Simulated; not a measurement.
Task: BN (wurtzite, P6_3mc) is relaxed with the unnamed program at the r²SCAN level (PAW). What lattice parameters of the conventional cell result?

Result: a = 2.544 Å, c = 4.208 Å.

Task: Is it a metal or does it have a gap at this level?

Result: A gap of 5.75 eV, indirect.

Measured, for comparison: a (Å) 2.550 [temperature not stated; as given in K. Doll, J. C. Schön, M. Jansen, Physical Review B (2008), arXiv:0810.5476] against 2.544; c (Å) 4.200 [temperature not stated; as given in K. Doll, J. C. Schön, M. Jansen, Physical Review B (2008), arXiv:0810.5476] against 4.208. The calculation is for a static lattice.

The r²SCAN relaxation kept the symmetry of its start.

Potentials: the later of the program's two PAW sets.
